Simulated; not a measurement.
# AlHF (doublet): PBE, BLYP, r2SCAN, B97M-V, PBE0, B3LYP, wB97M-V, B2PLYP over vertical spin and charge gaps, def2-QZVPP, part 2 of 3

Gaussian basis; def2-QZVPP, all electrons in the functionals, frozen cores in the correlation of double hybrids and RPA.

### Step 14. B97M-V, charge 0, doublet

in.yaml reads:

```yaml
crystal:
  periodic: [false, false, false]
  atoms:
    - {symbol: Al, position_ang: [0.000000, -0.115297, 0.645226]}
    - {symbol: F, position_ang: [0.000000, 0.098231, -0.996846]}
    - {symbol: H, position_ang: [0.000000, 1.234843, 1.517246]}
basis:
  gaussian: {orbitals: "def2-QZVPP.json"}
magnetization: {spin_polarized: true, initial_magnetization: 1}
hamiltonian: {xc: {name: B97M-V}}
```

Started as:

```bash
dft run in.yaml --threads 1 --pin off --events-out ev --progress --plain --max-ram 2393MiB
```

What it wrote (excerpt; [...] marks lines left out):

```text
Functional definition: B97M-V
  name "B97M-V"
  cite "Mardirossian & Head-Gordon, J. Chem. Phys. 142, 074111 (2015) doi:10.1063/1.4907719"
  cite "Becke, J. Chem. Phys. 107, 8554 (1997) doi:10.1063/1.475007"
  cite "Vydrov & Van Voorhis, J. Chem. Phys. 133, 244103 (2010) doi:10.1063/1.3521275"
  # Of w^i u^j: cxij and so on, Table III.
[...]
  gx(w, u) = cx00 + cx01*u + cx02*u^2 + (cx10 + cx11*u)*w
[...]
  gos(w, u) = cos00 + cos01*u + cos03*u^3 + cos10*w + cos32*w^3*u^2
[...]
      + integral(e_c_pw_mod_opposite_spin*gos(b97_w_opposite, b97_u_opposite)) + vv10(b, c)
599 factors; their error is unknown
[...]
mean field -9329.80383256 eV, -342.8639668785 hartree, gradient 4.9e-5 eV, S^2 0.751542; 0 other end points of the search recorded, 0 dependent functions left out
reference -9329.80389913 eV, -342.8639693247 hartree; 12, 11 occupied and 145, 146 virtual orbitals, 599 factors
Total energy: -9329.80389913 eV, -342.8639693247 hartree
```

Wall time 16 s (1 thread of Arm Neoverse N1, shared host); peak memory 0.29 GiB.

From the report: ⟨S²⟩ of the determinant 0.752 (pure doublet: 0.75).

### Step 15. B97M-V, charge 0, quartet

in.yaml: that of step 14 with these lines changed.

```diff
@@ -8,3 +8,3 @@
   gaussian: {orbitals: "def2-QZVPP.json"}
-magnetization: {spin_polarized: true, initial_magnetization: 1}
+magnetization: {spin_polarized: true, initial_magnetization: 3}
 hamiltonian: {xc: {name: B97M-V}}
```

Launched as before.

What it wrote (excerpt; [...] marks lines left out):

```text
Functional definition: B97M-V
  name "B97M-V"
  cite "Mardirossian & Head-Gordon, J. Chem. Phys. 142, 074111 (2015) doi:10.1063/1.4907719"
  cite "Becke, J. Chem. Phys. 107, 8554 (1997) doi:10.1063/1.475007"
  cite "Vydrov & Van Voorhis, J. Chem. Phys. 133, 244103 (2010) doi:10.1063/1.3521275"
  # Of w^i u^j: cxij and so on, Table III.
[...]
  gx(w, u) = cx00 + cx01*u + cx02*u^2 + (cx10 + cx11*u)*w
[...]
  gos(w, u) = cos00 + cos01*u + cos03*u^3 + cos10*w + cos32*w^3*u^2
[...]
      + integral(e_c_pw_mod_opposite_spin*gos(b97_w_opposite, b97_u_opposite)) + vv10(b, c)
599 factors; their error is unknown
[...]
mean field -9323.54972785 eV, -342.6341327696 hartree, gradient 4.2e-5 eV, S^2 3.751751; 4 other end points of the search recorded, 0 dependent functions left out
reference -9323.54980039 eV, -342.6341354351 hartree; 13, 10 occupied and 144, 147 virtual orbitals, 599 factors
Total energy: -9323.54980039 eV, -342.6341354351 hartree
```

Run time: 44 s. Hardware: 1 thread of Arm Neoverse N1, shared host; peak memory 0.33 GiB.

From the report: ⟨S²⟩ of the determinant 3.752 (pure quartet: 3.75).

From charge 0, doublet: +144.2 kcal/mol.

### Step 16. B97M-V, charge 1, singlet

in.yaml: that of step 15 with these lines changed.

```diff
@@ -8,3 +8,3 @@
   gaussian: {orbitals: "def2-QZVPP.json"}
-magnetization: {spin_polarized: true, initial_magnetization: 3}
+total_charge: 1
 hamiltonian: {xc: {name: B97M-V}}
```

Launched as before.

What it wrote (excerpt; [...] marks lines left out):

```text
Functional definition: B97M-V
  name "B97M-V"
  cite "Mardirossian & Head-Gordon, J. Chem. Phys. 142, 074111 (2015) doi:10.1063/1.4907719"
  cite "Becke, J. Chem. Phys. 107, 8554 (1997) doi:10.1063/1.475007"
  cite "Vydrov & Van Voorhis, J. Chem. Phys. 133, 244103 (2010) doi:10.1063/1.3521275"
  # Of w^i u^j: cxij and so on, Table III.
[...]
  gx(w, u) = cx00 + cx01*u + cx02*u^2 + (cx10 + cx11*u)*w
[...]
  gos(w, u) = cos00 + cos01*u + cos03*u^3 + cos10*w + cos32*w^3*u^2
[...]
      + integral(e_c_pw_mod_opposite_spin*gos(b97_w_opposite, b97_u_opposite)) + vv10(b, c)
599 factors; their error is unknown
[...]
mean field -9321.25772409 eV, -342.5499031849 hartree, gradient 2.8e-5 eV, S^2 0.000000; 0 other end points of the search recorded, 0 dependent functions left out
reference -9321.25777058 eV, -342.5499048933 hartree; 11, 11 occupied and 146, 146 virtual orbitals, 599 factors
Total energy: -9321.25777058 eV, -342.5499048933 hartree
```

Run time: 9 s. Hardware: 1 thread of Arm Neoverse N1, shared host.

From charge 0, doublet: +197.1 kcal/mol.

### Step 17. B97M-V, charge 1, triplet

in.yaml: that of step 16 with these lines changed.

```diff
@@ -9,2 +9,3 @@
 total_charge: 1
+magnetization: {spin_polarized: true, initial_magnetization: 2}
 hamiltonian: {xc: {name: B97M-V}}
```

Same command.

What it wrote (excerpt; [...] marks lines left out):

```text
Functional definition: B97M-V
  name "B97M-V"
  cite "Mardirossian & Head-Gordon, J. Chem. Phys. 142, 074111 (2015) doi:10.1063/1.4907719"
  cite "Becke, J. Chem. Phys. 107, 8554 (1997) doi:10.1063/1.475007"
  cite "Vydrov & Van Voorhis, J. Chem. Phys. 133, 244103 (2010) doi:10.1063/1.3521275"
  # Of w^i u^j: cxij and so on, Table III.
[...]
  gx(w, u) = cx00 + cx01*u + cx02*u^2 + (cx10 + cx11*u)*w
[...]
  gos(w, u) = cos00 + cos01*u + cos03*u^3 + cos10*w + cos32*w^3*u^2
[...]
      + integral(e_c_pw_mod_opposite_spin*gos(b97_w_opposite, b97_u_opposite)) + vv10(b, c)
599 factors; their error is unknown
[...]
mean field -9317.23414750 eV, -342.4020394724 hartree, gradient 1.7e-5 eV, S^2 2.003837; 8 other end points of the search recorded, 0 dependent functions left out
reference -9317.23420417 eV, -342.4020415550 hartree; 12, 10 occupied and 145, 147 virtual orbitals, 599 factors
Total energy: -9317.23420417 eV, -342.4020415550 hartree
```

Run time: 63 s. Hardware: 1 thread of Arm Neoverse N1, shared host; peak memory 0.34 GiB.

From the report: ⟨S²⟩ of the determinant 2.004 (pure triplet: 2.00).

From charge 0, doublet: +289.9 kcal/mol.

### Step 18. PBE0, charge 0, doublet

in.yaml: that of step 17 with these lines changed.

```diff
@@ -8,4 +8,4 @@
   gaussian: {orbitals: "def2-QZVPP.json"}
-total_charge: 1
-magnetization: {spin_polarized: true, initial_magnetization: 2}
-hamiltonian: {xc: {name: B97M-V}}
+magnetization: {spin_polarized: true, initial_magnetization: 1}
+hamiltonian: {xc: {name: PBE0}}
+output: {orbitals: {seedname: orbitals}}
```

The command is unchanged.

What it wrote (excerpt; [...] marks lines left out):

```text
Functional definition: PBE0
  name "PBE0"
  cite "Adamo & Barone, J. Chem. Phys. 110, 6158 (1999) doi:10.1063/1.478522"
  cite "Perdew, Burke & Ernzerhof, Phys. Rev. Lett. 77, 3865 (1996) doi:10.1103/PhysRevLett.77.3865"
  parent pbe
[...]
654 factors; their error is unknown
[...]
mean field -9326.63837994 eV, -342.7476386403 hartree, gradient 7.7e-5 eV, S^2 0.753429; 0 other end points of the search recorded, 0 dependent functions left out
reference -9326.63841409 eV, -342.7476398954 hartree; 12, 11 occupied and 145, 146 virtual orbitals, 654 factors
Total energy: -9326.63841409 eV, -342.7476398954 hartree
```

It took 6 s on 1 thread of Arm Neoverse N1, shared host.

From the report: ⟨S²⟩ of the determinant 0.753 (pure doublet: 0.75).

### Step 19. PBE0, charge 0, quartet

in.yaml: that of step 18 with these lines changed.

```diff
@@ -8,3 +8,3 @@
   gaussian: {orbitals: "def2-QZVPP.json"}
-magnetization: {spin_polarized: true, initial_magnetization: 1}
+magnetization: {spin_polarized: true, initial_magnetization: 3}
 hamiltonian: {xc: {name: PBE0}}
```

Same command.

What it wrote (excerpt; [...] marks lines left out):

```text
Functional definition: PBE0
  name "PBE0"
  cite "Adamo & Barone, J. Chem. Phys. 110, 6158 (1999) doi:10.1063/1.478522"
  cite "Perdew, Burke & Ernzerhof, Phys. Rev. Lett. 77, 3865 (1996) doi:10.1103/PhysRevLett.77.3865"
  parent pbe
[...]
654 factors; their error is unknown
[...]
mean field -9320.85676265 eV, -342.5351681237 hartree, gradient 2.1e-5 eV, S^2 3.751376; 0 other end points of the search recorded, 0 dependent functions left out
reference -9320.85680192 eV, -342.5351695668 hartree; 13, 10 occupied and 144, 147 virtual orbitals, 654 factors
Total energy: -9320.85680192 eV, -342.5351695668 hartree
```

It took 6.5 s on 1 thread of Arm Neoverse N1, shared host.

From the report: ⟨S²⟩ of the determinant 3.751 (pure quartet: 3.75).

From charge 0, doublet: +133.3 kcal/mol.

### Step 20. PBE0, charge 1, singlet

in.yaml: that of step 19 with these lines changed.

```diff
@@ -8,3 +8,3 @@
   gaussian: {orbitals: "def2-QZVPP.json"}
-magnetization: {spin_polarized: true, initial_magnetization: 3}
+total_charge: 1
 hamiltonian: {xc: {name: PBE0}}
```

The command is unchanged.

What it wrote (excerpt; [...] marks lines left out):

```text
Functional definition: PBE0
  name "PBE0"
  cite "Adamo & Barone, J. Chem. Phys. 110, 6158 (1999) doi:10.1063/1.478522"
  cite "Perdew, Burke & Ernzerhof, Phys. Rev. Lett. 77, 3865 (1996) doi:10.1103/PhysRevLett.77.3865"
  parent pbe
[...]
654 factors; their error is unknown
[...]
mean field -9318.02166247 eV, -342.4309801137 hartree, gradient 6.1e-5 eV, S^2 0.000000; 0 other end points of the search recorded, 0 dependent functions left out
reference -9318.02168623 eV, -342.4309809871 hartree; 11, 11 occupied and 146, 146 virtual orbitals, 654 factors
Total energy: -9318.02168623 eV, -342.4309809871 hartree
```

It took 3.4 s on 1 thread of Arm Neoverse N1, shared host.

From charge 0, doublet: +198.7 kcal/mol.

### Step 21. PBE0, charge 1, triplet

in.yaml: that of step 20 with these lines changed.

```diff
@@ -9,2 +9,3 @@
 total_charge: 1
+magnetization: {spin_polarized: true, initial_magnetization: 2}
 hamiltonian: {xc: {name: PBE0}}
```

Same command.

What it wrote (excerpt; [...] marks lines left out):

```text
Functional definition: PBE0
  name "PBE0"
  cite "Adamo & Barone, J. Chem. Phys. 110, 6158 (1999) doi:10.1063/1.478522"
  cite "Perdew, Burke & Ernzerhof, Phys. Rev. Lett. 77, 3865 (1996) doi:10.1103/PhysRevLett.77.3865"
  parent pbe
[...]
654 factors; their error is unknown
[...]
mean field -9314.25979498 eV, -342.2927340336 hartree, gradient 2.6e-5 eV, S^2 2.004773; 2 other end points of the search recorded, 0 dependent functions left out
reference -9314.25982296 eV, -342.2927350616 hartree; 12, 10 occupied and 145, 147 virtual orbitals, 654 factors
Total energy: -9314.25982296 eV, -342.2927350616 hartree
```

Wall time 7.5 s (1 thread of Arm Neoverse N1, shared host).

From the report: ⟨S²⟩ of the determinant 2.005 (pure triplet: 2.00).

From charge 0, doublet: +285.5 kcal/mol.

### Step 22. B3LYP, charge 0, doublet

in.yaml reads:

```yaml
crystal:
  periodic: [false, false, false]
  atoms:
    - {symbol: Al, position_ang: [0.000000, -0.115297, 0.645226]}
    - {symbol: F, position_ang: [0.000000, 0.098231, -0.996846]}
    - {symbol: H, position_ang: [0.000000, 1.234843, 1.517246]}
basis:
  gaussian: {orbitals: "def2-QZVPP.json"}
magnetization: {spin_polarized: true, initial_magnetization: 1}
hamiltonian: {xc: {name: B3LYP}}
```

The command is unchanged.

What it wrote (excerpt; [...] marks lines left out):

```text
Functional definition: B3LYP
  name "B3LYP"
  cite "Stephens, Devlin, Chabalowski & Frisch, J. Phys. Chem. 98, 11623 (1994) doi:10.1021/j100096a001"
  cite "Becke, Phys. Rev. A 38, 3098 (1988) doi:10.1103/PhysRevA.38.3098"
  cite "Lee, Yang & Parr, Phys. Rev. B 37, 785 (1988) doi:10.1103/PhysRevB.37.785"
  cite "Vosko, Wilk & Nusair, Can. J. Phys. 58, 1200 (1980) doi:10.1139/p80-159"
[...]
635 factors; their error is unknown
[...]
mean field -9333.13967265 eV, -342.9865567407 hartree, gradient 2.0e-5 eV, S^2 0.753228; 0 other end points of the search recorded, 0 dependent functions left out
reference -9333.13988729 eV, -342.9865646285 hartree; 12, 11 occupied and 145, 146 virtual orbitals, 635 factors
Total energy: -9333.13988729 eV, -342.9865646285 hartree
```

Wall time 6.5 s (1 thread of Arm Neoverse N1, shared host).

From the report: ⟨S²⟩ of the determinant 0.753 (pure doublet: 0.75).

### Step 23. B3LYP, charge 0, quartet

in.yaml: that of step 22 with these lines changed.

```diff
@@ -8,3 +8,3 @@
   gaussian: {orbitals: "def2-QZVPP.json"}
-magnetization: {spin_polarized: true, initial_magnetization: 1}
+magnetization: {spin_polarized: true, initial_magnetization: 3}
 hamiltonian: {xc: {name: B3LYP}}
```

The command is unchanged.

What it wrote (excerpt; [...] marks lines left out):

```text
Functional definition: B3LYP
  name "B3LYP"
  cite "Stephens, Devlin, Chabalowski & Frisch, J. Phys. Chem. 98, 11623 (1994) doi:10.1021/j100096a001"
  cite "Becke, Phys. Rev. A 38, 3098 (1988) doi:10.1103/PhysRevA.38.3098"
  cite "Lee, Yang & Parr, Phys. Rev. B 37, 785 (1988) doi:10.1103/PhysRevB.37.785"
  cite "Vosko, Wilk & Nusair, Can. J. Phys. 58, 1200 (1980) doi:10.1139/p80-159"
[...]
635 factors; their error is unknown
[...]
mean field -9327.05885790 eV, -342.7630909202 hartree, gradient 5.9e-5 eV, S^2 3.752262; 0 other end points of the search recorded, 0 dependent functions left out
reference -9327.05907356 eV, -342.7630988455 hartree; 13, 10 occupied and 144, 147 virtual orbitals, 635 factors
Total energy: -9327.05907356 eV, -342.7630988455 hartree
```

It took 7 s on 1 thread of Arm Neoverse N1, shared host.

From the report: ⟨S²⟩ of the determinant 3.752 (pure quartet: 3.75).

From charge 0, doublet: +140.2 kcal/mol.

### Step 24. B3LYP, charge 1, singlet

in.yaml: that of step 23 with these lines changed.

```diff
@@ -8,3 +8,3 @@
   gaussian: {orbitals: "def2-QZVPP.json"}
-magnetization: {spin_polarized: true, initial_magnetization: 3}
+total_charge: 1
 hamiltonian: {xc: {name: B3LYP}}
```

Same command.

What it wrote (excerpt; [...] marks lines left out):

```text
Functional definition: B3LYP
  name "B3LYP"
  cite "Stephens, Devlin, Chabalowski & Frisch, J. Phys. Chem. 98, 11623 (1994) doi:10.1021/j100096a001"
  cite "Becke, Phys. Rev. A 38, 3098 (1988) doi:10.1103/PhysRevA.38.3098"
  cite "Lee, Yang & Parr, Phys. Rev. B 37, 785 (1988) doi:10.1103/PhysRevB.37.785"
  cite "Vosko, Wilk & Nusair, Can. J. Phys. 58, 1200 (1980) doi:10.1139/p80-159"
[...]
635 factors; their error is unknown
[...]
mean field -9324.49852826 eV, -342.6690005414 hartree, gradient 6.9e-5 eV, S^2 0.000000; 0 other end points of the search recorded, 0 dependent functions left out
reference -9324.49871524 eV, -342.6690074127 hartree; 11, 11 occupied and 146, 146 virtual orbitals, 635 factors
Total energy: -9324.49871524 eV, -342.6690074127 hartree
```

It took 3.7 s on 1 thread of Arm Neoverse N1, shared host.

From charge 0, doublet: +199.3 kcal/mol.

### Step 25. B3LYP, charge 1, triplet

in.yaml: that of step 24 with these lines changed.

```diff
@@ -9,2 +9,3 @@
 total_charge: 1
+magnetization: {spin_polarized: true, initial_magnetization: 2}
 hamiltonian: {xc: {name: B3LYP}}
```

Same command.

What it wrote (excerpt; [...] marks lines left out):

```text
Functional definition: B3LYP
  name "B3LYP"
  cite "Stephens, Devlin, Chabalowski & Frisch, J. Phys. Chem. 98, 11623 (1994) doi:10.1021/j100096a001"
  cite "Becke, Phys. Rev. A 38, 3098 (1988) doi:10.1103/PhysRevA.38.3098"
  cite "Lee, Yang & Parr, Phys. Rev. B 37, 785 (1988) doi:10.1103/PhysRevB.37.785"
  cite "Vosko, Wilk & Nusair, Can. J. Phys. 58, 1200 (1980) doi:10.1139/p80-159"
[...]
635 factors; their error is unknown
[...]
mean field -9320.63333683 eV, -342.5269573763 hartree, gradient 2.6e-5 eV, S^2 2.005676; 3 other end points of the search recorded, 0 dependent functions left out
reference -9320.63352522 eV, -342.5269642996 hartree; 12, 10 occupied and 145, 147 virtual orbitals, 635 factors
Total energy: -9320.63352522 eV, -342.5269642996 hartree
```

It took 10 s on 1 thread of Arm Neoverse N1, shared host.

From the report: ⟨S²⟩ of the determinant 2.006 (pure triplet: 2.00).

From charge 0, doublet: +288.4 kcal/mol.

[end of part 2 of 3]
